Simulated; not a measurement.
# CHBSi (triplet): SPW92, PBE, r2SCAN, PBE0, B3LYP over vertical spin and charge gaps and displaced geometries, cc-pVDZ, part 2 of 3

Gaussian basis; cc-pVDZ, all electrons in the functionals. The steps go on from the part before.

**17. r2SCAN, displaced geometry v1**

Input file in.yaml:

```yaml
crystal:
  periodic: [false, false, false]
  atoms:
    - {symbol: C, position_ang: [-0.024243, -0.005648, 2.175019]}
    - {symbol: B, position_ang: [-0.025077, 0.045068, 0.769495]}
    - {symbol: Si, position_ang: [0.022887, -0.064424, -1.177785]}
    - {symbol: H, position_ang: [-0.079889, 1.379025, -1.353085]}
basis:
  gaussian: {orbitals: cc-pVDZ}
magnetization: {spin_polarized: true, initial_magnetization: 2}
hamiltonian: {xc: {name: r2SCAN}}
```

Started as:

```bash
$ dft run in.yaml --threads 1 --pin off --events-out ev --progress --plain --max-ram 2393MiB
```

What it wrote (excerpt; [...] marks lines left out):

```text
Functional definition: r2SCAN
  name "r2SCAN"
  cite "Furness, Kaplan, Ning, Perdew & Sun, J. Phys. Chem. Lett. 11, 8208 (2020) doi:10.1021/acs.jpclett.0c02405"
  cite "Furness, Kaplan, Ning, Perdew & Sun, J. Phys. Chem. Lett. 11, 9248 (2020) doi:10.1021/acs.jpclett.0c03077"
  parent r2scan
[...]
630 factors; their error is unknown
[...]
mean field -9597.74444680 eV, -352.7106028352 hartree, gradient 1.2e-5 eV, S^2 2.250895; 9 other end points of the search recorded, 0 dependent functions left out
reference -9597.74445583 eV, -352.7106031668 hartree; 14, 12 occupied and 37, 39 virtual orbitals, 630 factors
Total energy: -9597.74445583 eV, -352.7106031668 hartree
```

Run time: 9.5 s. Hardware: 1 thread of Arm Neoverse V2, shared host.

From the report: ⟨S²⟩ of the determinant 2.251 (pure triplet: 2.00).

From charge 0, triplet: +1.1 kcal/mol.

**18. r2SCAN, displaced geometry v2**

Input file in.yaml:

```yaml
crystal:
  periodic: [false, false, false]
  atoms:
    - {symbol: C, position_ang: [0.082178, 0.026769, 2.138463]}
    - {symbol: B, position_ang: [-0.082696, 0.102002, 0.755686]}
    - {symbol: Si, position_ang: [-0.006076, -0.099224, -1.157161]}
    - {symbol: H, position_ang: [0.077033, 1.351769, -1.344049]}
basis:
  gaussian: {orbitals: cc-pVDZ}
magnetization: {spin_polarized: true, initial_magnetization: 2}
hamiltonian: {xc: {name: r2SCAN}}
output: {forces: true}
```

Launched as before.

What it wrote:

```text
Functional definition: r2SCAN
  name "r2SCAN"
  cite "Furness, Kaplan, Ning, Perdew & Sun, J. Phys. Chem. Lett. 11, 8208 (2020) doi:10.1021/acs.jpclett.0c02405"
  cite "Furness, Kaplan, Ning, Perdew & Sun, J. Phys. Chem. Lett. 11, 9248 (2020) doi:10.1021/acs.jpclett.0c03077"
  parent r2scan
  parameter k0 = 0.174
  parameter k1 = 0.065
  parameter a1 = 4.9479
  exchange = r2scan_x(k0 = k0, k1 = k1, a1 = a1)
  correlation = r2scan_c
630 factors; their error is unknown
mean field evaluation 1: about -9587.7238 eV, gradient 3.2e1 eV
mean field evaluation 2: about -9484.2271 eV, gradient 8.7e1 eV
mean field evaluation 4: about -9596.7082 eV, gradient 9.7e0 eV
mean field evaluation 8: about -9597.7277 eV, gradient 1.4e0 eV
mean field evaluation 16: about -9597.7450 eV, gradient 9.5e-3 eV
mean field evaluation 32: about -9597.7450 eV, gradient 5.6e-5 eV
mean field evaluation 64: about -9597.2895 eV, gradient 4.7e0 eV
mean field -9597.74501070 eV, -352.7106235582 hartree, gradient 2.1e-5 eV, S^2 2.234712; 9 other end points of the search recorded, 0 dependent functions left out
the calculation of the forces begins
reference -9597.74501974 eV, -352.7106238901 hartree; 14, 12 occupied and 37, 39 virtual orbitals, 630 factors
Total energy: -9597.74501974 eV, -352.7106238901 hartree
Atom 0 at     0.082178     0.026769     2.138463 Å, force     0.078315    -0.021843     1.021120 eV/Å
Atom 1 at    -0.082696     0.102002     0.755686 Å, force    -0.047403    -0.139588    -1.168579 eV/Å
Atom 2 at    -0.006076    -0.099224    -1.157161 Å, force    -0.103287    -1.000626     0.457368 eV/Å
Atom 3 at     0.077033     1.351769    -1.344049 Å, force     0.072375     1.162056    -0.309909 eV/Å
Dipole moment:     0.003232     0.059066    -0.102008 e Å
```

Run time: 7.5 s. Hardware: 1 thread of Arm Neoverse V2, shared host.

From the report: ⟨S²⟩ of the determinant 2.235 (pure triplet: 2.00).

From charge 0, triplet: +1.1 kcal/mol.

**19. PBE0, charge 0, triplet**

Input file in.yaml:

```yaml
crystal:
  periodic: [false, false, false]
  atoms:
    - {symbol: C, position_ang: [0.000000, 0.013962, 2.143144]}
    - {symbol: B, position_ang: [0.000000, 0.080821, 0.748773]}
    - {symbol: Si, position_ang: [0.000000, -0.087981, -1.155894]}
    - {symbol: H, position_ang: [0.000000, 1.418282, -1.360996]}
basis:
  gaussian: {orbitals: cc-pVDZ}
magnetization: {spin_polarized: true, initial_magnetization: 2}
hamiltonian: {xc: {name: PBE0}}
output: {orbitals: {seedname: orbitals}}
```

The command is unchanged.

What it wrote (excerpt; [...] marks lines left out):

```text
Functional definition: PBE0
  name "PBE0"
  cite "Adamo & Barone, J. Chem. Phys. 110, 6158 (1999) doi:10.1063/1.478522"
  cite "Perdew, Burke & Ernzerhof, Phys. Rev. Lett. 77, 3865 (1996) doi:10.1103/PhysRevLett.77.3865"
  parent pbe
[...]
494 factors; integrals over basis functions are off by at most 1.3e-3 eV
[...]
mean field -9593.81965654 eV, -352.5663694534 hartree, gradient 1.4e-5 eV, S^2 2.191580; 4 other end points of the search recorded, 0 dependent functions left out
reference -9593.81967800 eV, -352.5663702419 hartree; 14, 12 occupied and 37, 39 virtual orbitals, 494 factors
Total energy: -9593.81967800 eV, -352.5663702419 hartree
```

It took 2.8 s on 1 thread of Arm Neoverse V2, shared host.

From the report: ⟨S²⟩ of the determinant 2.192 (pure triplet: 2.00).

**20. PBE0, charge 0, singlet**

Edit in.yaml of step 19 so:

```diff
@@ -9,4 +9,4 @@
   gaussian: {orbitals: cc-pVDZ}
-magnetization: {spin_polarized: true, initial_magnetization: 2}
+magnetization: {spin_polarized: true, initial_magnetization: 0}
 hamiltonian: {xc: {name: PBE0}}
-output: {orbitals: {seedname: orbitals}}
+output: {forces: true, orbitals: {seedname: orbitals}}
```

Same command.

What it wrote:

```text
Functional definition: PBE0
  name "PBE0"
  cite "Adamo & Barone, J. Chem. Phys. 110, 6158 (1999) doi:10.1063/1.478522"
  cite "Perdew, Burke & Ernzerhof, Phys. Rev. Lett. 77, 3865 (1996) doi:10.1103/PhysRevLett.77.3865"
  parent pbe
  parameter a = 0.25
  parameter kappa = 0.804
  parameter beta = 0.06672455060314922
  exchange = (1 - a)*pbe_x(kappa = kappa, mu = beta*pi^2/3) + a*exact_x
  correlation = pbe_c(beta = beta)
494 factors; integrals over basis functions are off by at most 1.3e-3 eV
mean field evaluation 1: about -9573.3069 eV, gradient 4.6e1 eV
mean field evaluation 2: about -9414.8612 eV, gradient 1.2e2 eV
mean field evaluation 4: about -9592.1313 eV, gradient 9.7e0 eV
mean field evaluation 8: about -9593.0802 eV, gradient 6.8e-1 eV
mean field evaluation 16: about -9593.0851 eV, gradient 6.3e-3 eV
mean field evaluation 32: about -9593.0819 eV, gradient 8.7e-1 eV
mean field evaluation 64: about -9591.2037 eV, gradient 1.5e1 eV
mean field evaluation 96: about -9593.3568 eV, gradient 2.5e0 eV
mean field -9593.56997425 eV, -352.5571937982 hartree, gradient 8.4e-6 eV, S^2 0.860887; 10 other end points of the search recorded, 0 dependent functions left out
the calculation of the forces begins
reference -9593.56999489 eV, -352.5571945567 hartree; 13, 13 occupied and 38, 38 virtual orbitals, 494 factors
Total energy: -9593.56999489 eV, -352.5571945567 hartree
Atom 0 at     0.000000     0.013962     2.143144 Å, force    -0.000000    -0.064405     1.839927 eV/Å
Atom 1 at     0.000000     0.080821     0.748773 Å, force     0.000000    -0.066285    -1.971626 eV/Å
Atom 2 at     0.000000    -0.087981    -1.155894 Å, force     0.000000    -0.026579     0.281562 eV/Å
Atom 3 at     0.000000     1.418282    -1.360996 Å, force    -0.000000     0.157269    -0.149863 eV/Å
Dipole moment:    -0.000000     0.032841    -0.399218 e Å
```

It took 8.5 s on 1 thread of Arm Neoverse V2, shared host.

From the report: ⟨S²⟩ of the determinant 0.861 (pure singlet: 0.00). The determinant is far from a pure spin state, so its energy mixes those of several spin states (harmless only where they are near-degenerate, as at dissociation).

From charge 0, triplet: +5.8 kcal/mol.

The fields below are evaluated on a grid from the run's orbitals.

Frontier orbitals at PBE0/cc-pVDZ (alpha spin), with the share of their density that lies nearest to each atom:

```tsv
orbital	energy (eV)	lies on
HOMO-1	-7.52	Si3 53 %; B2 27 %; C1 11 %
HOMO	-7.44	C1 49 %; B2 41 %; Si3 9 %
LUMO	-4.52	C1 52 %; B2 23 %; Si3 20 %
```

ELF in a plane through or near 4 of the atoms.

Ten even steps from ' ' (0.00) to '@' (1.00):
```
              ....::::::..                              
            ..==**##****==..                            
          --**@@@@@@@@@@##==::                          
        ..**%%@@@@@@@@@@%%++--..                        
        ::%%@@@@@@@@@@@@@@**==..                        
      ..==%%@@@@@@%%****####**--..                      
      ..--##@@@@%%--::..::####==::........::::..        
        ::**##%%==..**%%::%%@@==::--++====****++--..    
        ..==**##==::##**::@@%%....==##++++%%%%##++::    
        ..--++%%##----..--@@++**====%%==--%%@@%%##==    
        ..==##@@@@@@%%++++%%**::..##++**++%%@@@@##==    
        ..**@@@@@@@@@@##==##**::--##**..::@@@@%%##==    
        ..##@@@@@@@@@@##--++++--==++++++##@@@@%%**--    
        ..##@@@@@@@@@@**::::::::....::==**####**--..    
          ++%%@@@@@@%%==........    ..::==++++--..      
            --######--..                ......          
              ..::::..                                  
                                                        
                                                        
                                                        
```
The map spans 9.3 Å across and 6.7 Å up, centred on the molecule. Atoms in the plane (x, y in Å): C1 (2.1, -0.2), B2 (0.7, 0.1), Si3 (-1.1, 0.7), H4 (-1.7, -0.7).

On the surface of density 0.002 e/bohr³ the electrostatic potential runs from -0.73 V near C1 to 2.06 V near Si3.

The spin density lies nearest to C1 64 % (both signs); B2 19 %; Si3 15 % (beta excess).

**21. PBE0, charge 0, quintet**

Edit in.yaml of step 20 so:

```diff
@@ -9,3 +9,3 @@
   gaussian: {orbitals: cc-pVDZ}
-magnetization: {spin_polarized: true, initial_magnetization: 0}
+magnetization: {spin_polarized: true, initial_magnetization: 4}
 hamiltonian: {xc: {name: PBE0}}
```

The command is unchanged.

What it wrote:

```text
Functional definition: PBE0
  name "PBE0"
  cite "Adamo & Barone, J. Chem. Phys. 110, 6158 (1999) doi:10.1063/1.478522"
  cite "Perdew, Burke & Ernzerhof, Phys. Rev. Lett. 77, 3865 (1996) doi:10.1103/PhysRevLett.77.3865"
  parent pbe
  parameter a = 0.25
  parameter kappa = 0.804
  parameter beta = 0.06672455060314922
  exchange = (1 - a)*pbe_x(kappa = kappa, mu = beta*pi^2/3) + a*exact_x
  correlation = pbe_c(beta = beta)
494 factors; integrals over basis functions are off by at most 1.3e-3 eV
mean field evaluation 1: about -9589.9961 eV, gradient 1.8e1 eV
mean field evaluation 2: about -9579.5888 eV, gradient 3.7e1 eV
mean field evaluation 4: about -9592.5017 eV, gradient 3.3e0 eV
mean field evaluation 8: about -9592.7115 eV, gradient 4.9e-1 eV
mean field evaluation 16: about -9592.7416 eV, gradient 3.7e-2 eV
mean field evaluation 32: about -9592.7417 eV, gradient 1.3e-5 eV
mean field -9592.74174405 eV, -352.5267568999 hartree, gradient 1.3e-5 eV, S^2 6.030799; 5 other end points of the search recorded, 0 dependent functions left out
the calculation of the forces begins
reference -9592.74176656 eV, -352.5267577272 hartree; 15, 11 occupied and 36, 40 virtual orbitals, 494 factors
Total energy: -9592.74176656 eV, -352.5267577272 hartree
Atom 0 at     0.000000     0.013962     2.143144 Å, force    -0.000000    -0.123120     2.308183 eV/Å
Atom 1 at     0.000000     0.080821     0.748773 Å, force    -0.000000    -0.322860    -1.567802 eV/Å
Atom 2 at     0.000000    -0.087981    -1.155894 Å, force     0.000000     0.571279    -0.099010 eV/Å
Atom 3 at     0.000000     1.418282    -1.360996 Å, force    -0.000000    -0.125299    -0.641371 eV/Å
Dipole moment:    -0.000000     0.018650    -0.154211 e Å
```

Run time: 3.3 s. Hardware: 1 thread of Arm Neoverse V2, shared host.

From the report: ⟨S²⟩ of the determinant 6.031 (pure quintet: 6.00).

From charge 0, triplet: +24.9 kcal/mol.

**22. PBE0, charge 1, doublet**

Edit in.yaml of step 21 so:

```diff
@@ -9,4 +9,5 @@
   gaussian: {orbitals: cc-pVDZ}
-magnetization: {spin_polarized: true, initial_magnetization: 4}
+total_charge: 1
+magnetization: {spin_polarized: true, initial_magnetization: 1}
 hamiltonian: {xc: {name: PBE0}}
-output: {forces: true, orbitals: {seedname: orbitals}}
+output: {orbitals: {seedname: orbitals}}
```

The command is unchanged.

What it wrote (excerpt; [...] marks lines left out):

```text
Functional definition: PBE0
  name "PBE0"
  cite "Adamo & Barone, J. Chem. Phys. 110, 6158 (1999) doi:10.1063/1.478522"
  cite "Perdew, Burke & Ernzerhof, Phys. Rev. Lett. 77, 3865 (1996) doi:10.1103/PhysRevLett.77.3865"
  parent pbe
[...]
494 factors; integrals over basis functions are off by at most 1.3e-3 eV
[...]
mean field -9584.78228386 eV, -352.2342521331 hartree, gradient 5.2e-5 eV, S^2 2.049136; 3 other end points of the search recorded, 0 dependent functions left out
reference -9584.78230682 eV, -352.2342529767 hartree; 13, 12 occupied and 38, 39 virtual orbitals, 494 factors
Total energy: -9584.78230682 eV, -352.2342529767 hartree
```

Run time: 4.5 s. Hardware: 1 thread of Arm Neoverse V2, shared host.

From the report: ⟨S²⟩ of the determinant 2.049 (pure doublet: 0.75). The determinant is far from a pure spin state, so its energy mixes those of several spin states (harmless only where they are near-degenerate, as at dissociation).

From charge 0, triplet: +208.4 kcal/mol.

Orbitals, density, ELF and potential are computed afterwards from the orbital file.

Frontier orbitals at PBE0/cc-pVDZ (alpha spin), with the share of their density that lies nearest to each atom:

```tsv
orbital	energy (eV)	lies on
HOMO-1	-14.91	C1 60 %; B2 26 %; H4 8 %
HOMO	-14.68	C1 70 %; B2 27 %
LUMO	-10.87	Si3 68 %; H4 13 %; B2 12 %
```

ELF in a plane through or near 4 of the atoms.

Ten even steps from '0' (0.00) to '9' (1.00):
```
0000000000000000000000000000
0000000001110000000000000000
0000001467653100000000000000
0000003789875210000000000000
0000015899987421000000000000
0000036997445663100110000000
0000036862212785212222100000
0000035732682894246665420000
0000036742762981148777631000
0000047983312956448537752000
0000169999854862175656863000
0000179999963551387218852000
0000189999962233577678742000
0000069999950012345566520000
0000037999830001112343200000
0000001565200000000010000000
0000000001000000000000000000
0000000000000000000000000000
0000000000000000000000000000
0000000000000000000000000000
```
The map spans 9.3 Å across and 6.7 Å up, centred on the molecule. Atoms in the plane (x, y in Å): C1 (2.1, -0.2), B2 (0.7, 0.1), Si3 (-1.1, 0.7), H4 (-1.7, -0.7).

log10 of the density (e/Å³) in the same plane.

Ten even steps from '0' (-4.0) to '9' (1.8):
```
0000000111211110000000000000
0000011222222221100000000000
0000112333333322211100000000
0000122344444333222111000000
0001123445555443332222100000
0001234555665554443333221000
0011234556776655544444322100
0012234567997666656555433200
0012234567997666666666543210
0012244566776668877776543210
0012244666666667777986643210
0011244667655556667776543210
0011234566655555566666543210
0001234555544444445555432200
0000123444433333344444322100
0000012233322222223332211000
0000011222211111222222110000
0000000111111001111111000000
0000000000000000000000000000
0000000000000000000000000000
```
The map spans 9.3 Å across and 6.7 Å up, centred on the molecule. Atoms in the plane (x, y in Å): C1 (2.1, -0.2), B2 (0.7, 0.1), Si3 (-1.1, 0.7), H4 (-1.7, -0.7).

On the surface of density 0.002 e/bohr³ the electrostatic potential runs from 4.84 V near C1 to 7.29 V near Si3.

The spin density lies nearest to C1 55 %; Si3 28 % (beta excess); B2 13 % (both signs).

**23. PBE0, charge 1, quartet**

Edit in.yaml of step 22 so:

```diff
@@ -10,3 +10,3 @@
 total_charge: 1
-magnetization: {spin_polarized: true, initial_magnetization: 1}
+magnetization: {spin_polarized: true, initial_magnetization: 3}
 hamiltonian: {xc: {name: PBE0}}
```

Launched as before.

What it wrote (excerpt; [...] marks lines left out):

```text
Functional definition: PBE0
  name "PBE0"
  cite "Adamo & Barone, J. Chem. Phys. 110, 6158 (1999) doi:10.1063/1.478522"
  cite "Perdew, Burke & Ernzerhof, Phys. Rev. Lett. 77, 3865 (1996) doi:10.1103/PhysRevLett.77.3865"
  parent pbe
[...]
494 factors; integrals over basis functions are off by at most 1.3e-3 eV
[...]
mean field -9584.73628690 eV, -352.2325617760 hartree, gradient 8.4e-6 eV, S^2 3.895144; 6 other end points of the search recorded, 0 dependent functions left out
reference -9584.73631026 eV, -352.2325626345 hartree; 14, 11 occupied and 37, 40 virtual orbitals, 494 factors
Total energy: -9584.73631026 eV, -352.2325626345 hartree
```

Run time: 4.7 s. Hardware: 1 thread of Arm Neoverse V2, shared host.

From the report: ⟨S²⟩ of the determinant 3.895 (pure quartet: 3.75).

From charge 0, triplet: +209.5 kcal/mol.

**24. PBE0, displaced geometry v1**

Input file in.yaml:

```yaml
crystal:
  periodic: [false, false, false]
  atoms:
    - {symbol: C, position_ang: [-0.024243, -0.005648, 2.175019]}
    - {symbol: B, position_ang: [-0.025077, 0.045068, 0.769495]}
    - {symbol: Si, position_ang: [0.022887, -0.064424, -1.177785]}
    - {symbol: H, position_ang: [-0.079889, 1.379025, -1.353085]}
basis:
  gaussian: {orbitals: cc-pVDZ}
magnetization: {spin_polarized: true, initial_magnetization: 2}
hamiltonian: {xc: {name: PBE0}}
output: {orbitals: {seedname: orbitals}}
```

The command is unchanged.

What it wrote (excerpt; [...] marks lines left out):

```text
Functional definition: PBE0
  name "PBE0"
  cite "Adamo & Barone, J. Chem. Phys. 110, 6158 (1999) doi:10.1063/1.478522"
  cite "Perdew, Burke & Ernzerhof, Phys. Rev. Lett. 77, 3865 (1996) doi:10.1103/PhysRevLett.77.3865"
  parent pbe
[...]
493 factors; integrals over basis functions are off by at most 1.3e-3 eV
[...]
mean field -9593.76949728 eV, -352.5645261344 hartree, gradient 1.3e-5 eV, S^2 2.193317; 6 other end points of the search recorded, 0 dependent functions left out
reference -9593.76951869 eV, -352.5645269215 hartree; 14, 12 occupied and 37, 39 virtual orbitals, 493 factors
Total energy: -9593.76951869 eV, -352.5645269215 hartree
```

It took 3.9 s on 1 thread of Arm Neoverse V2, shared host.

From the report: ⟨S²⟩ of the determinant 2.193 (pure triplet: 2.00).

From charge 0, triplet: +1.2 kcal/mol.

**25. PBE0, displaced geometry v2**

Input file in.yaml:

```yaml
crystal:
  periodic: [false, false, false]
  atoms:
    - {symbol: C, position_ang: [0.082178, 0.026769, 2.138463]}
    - {symbol: B, position_ang: [-0.082696, 0.102002, 0.755686]}
    - {symbol: Si, position_ang: [-0.006076, -0.099224, -1.157161]}
    - {symbol: H, position_ang: [0.077033, 1.351769, -1.344049]}
basis:
  gaussian: {orbitals: cc-pVDZ}
magnetization: {spin_polarized: true, initial_magnetization: 2}
hamiltonian: {xc: {name: PBE0}}
output: {forces: true, orbitals: {seedname: orbitals}}
```

Launched as before.

What it wrote:

```text
Functional definition: PBE0
  name "PBE0"
  cite "Adamo & Barone, J. Chem. Phys. 110, 6158 (1999) doi:10.1063/1.478522"
  cite "Perdew, Burke & Ernzerhof, Phys. Rev. Lett. 77, 3865 (1996) doi:10.1103/PhysRevLett.77.3865"
  parent pbe
  parameter a = 0.25
  parameter kappa = 0.804
  parameter beta = 0.06672455060314922
  exchange = (1 - a)*pbe_x(kappa = kappa, mu = beta*pi^2/3) + a*exact_x
  correlation = pbe_c(beta = beta)
493 factors; integrals over basis functions are off by at most 1.3e-3 eV
mean field evaluation 1: about -9585.3721 eV, gradient 3.0e1 eV
mean field evaluation 2: about -9499.5013 eV, gradient 8.0e1 eV
mean field evaluation 4: about -9592.2821 eV, gradient 1.1e1 eV
mean field evaluation 8: about -9593.5785 eV, gradient 2.4e0 eV
mean field evaluation 16: about -9593.7738 eV, gradient 1.0e-1 eV
mean field evaluation 32: about -9593.7747 eV, gradient 1.1e-3 eV
mean field evaluation 64: about -9593.6171 eV, gradient 1.6e0 eV
mean field -9593.77474089 eV, -352.5647188338 hartree, gradient 1.4e-5 eV, S^2 2.182648; 6 other end points of the search recorded, 0 dependent functions left out
the calculation of the forces begins
reference -9593.77476236 eV, -352.5647196226 hartree; 14, 12 occupied and 37, 39 virtual orbitals, 493 factors
Total energy: -9593.77476236 eV, -352.5647196226 hartree
Atom 0 at     0.082178     0.026769     2.138463 Å, force     0.042403    -0.005224     0.676423 eV/Å
Atom 1 at    -0.082696     0.102002     0.755686 Å, force    -0.019547    -0.081445    -0.645374 eV/Å
Atom 2 at    -0.006076    -0.099224    -1.157161 Å, force    -0.095206    -1.123945     0.213347 eV/Å
Atom 3 at     0.077033     1.351769    -1.344049 Å, force     0.072350     1.210614    -0.244397 eV/Å
Dipole moment:     0.001059     0.059958    -0.092831 e Å
```

Wall time 3.8 s (1 thread of Arm Neoverse V2, shared host).

From the report: ⟨S²⟩ of the determinant 2.183 (pure triplet: 2.00).

From charge 0, triplet: +1.0 kcal/mol.

**26. B3LYP, charge 0, triplet**

Input file in.yaml:

```yaml
crystal:
  periodic: [false, false, false]
  atoms:
    - {symbol: C, position_ang: [0.000000, 0.013962, 2.143144]}
    - {symbol: B, position_ang: [0.000000, 0.080821, 0.748773]}
    - {symbol: Si, position_ang: [0.000000, -0.087981, -1.155894]}
    - {symbol: H, position_ang: [0.000000, 1.418282, -1.360996]}
basis:
  gaussian: {orbitals: cc-pVDZ}
magnetization: {spin_polarized: true, initial_magnetization: 2}
hamiltonian: {xc: {name: B3LYP}}
```

Launched as before.

What it wrote (excerpt; [...] marks lines left out):

```text
Functional definition: B3LYP
  name "B3LYP"
  cite "Stephens, Devlin, Chabalowski & Frisch, J. Phys. Chem. 98, 11623 (1994) doi:10.1021/j100096a001"
  cite "Becke, Phys. Rev. A 38, 3098 (1988) doi:10.1103/PhysRevA.38.3098"
  cite "Lee, Yang & Parr, Phys. Rev. B 37, 785 (1988) doi:10.1103/PhysRevB.37.785"
  cite "Vosko, Wilk & Nusair, Can. J. Phys. 58, 1200 (1980) doi:10.1139/p80-159"
[...]
494 factors; integrals over basis functions are off by at most 1.3e-3 eV
[...]
mean field -9600.10926233 eV, -352.7975082029 hartree, gradient 1.2e-6 eV, S^2 2.117844; 4 other end points of the search recorded, 0 dependent functions left out
reference -9600.10946304 eV, -352.7975155789 hartree; 14, 12 occupied and 37, 39 virtual orbitals, 494 factors
Total energy: -9600.10946304 eV, -352.7975155789 hartree
```

It took 2.7 s on 1 thread of Arm Neoverse V2, shared host.

From the report: ⟨S²⟩ of the determinant 2.118 (pure triplet: 2.00).

[end of part 2 of 3]
